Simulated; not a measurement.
System: B20 (FeSi-type) RuSi. Method: r²SCAN (PAW).

Settings: plane-wave cutoff 500 eV, 8×8×8 k mesh, Fermi–Dirac smearing 0.05 eV, no spin polarisation, scalar-relativistic PAW data made under PBE.

Cell (relaxed at this level):

Space group P2₁3 (No. 198); a = 4.7055 Å, b = 4.7055 Å, c = 4.7055 Å, α = 90.00°, β = 90.00°, γ = 90.00°

```tsv
atom	site	symmetry	x	y	z
Si	4a	.3.	0.8376	0.8376	0.8376
Ru	4a	.3.	0.1292	0.1292	0.1292
```

Task: Give the computed band gap.

Result: 
- band gap: 0.30 eV (on the SCF k mesh)

Measured, for comparison: band gap 0.28 ± 0.03 eV (temperature not stated, no zero-point or thermal correction, resistivity; middle of the range; as tabulated in Tomczak (2018), arXiv:1802.07220).

Spin–orbit coupling is not included.

Static lattice: no zero-point or thermal effects.

The program is a code for electronic structure.
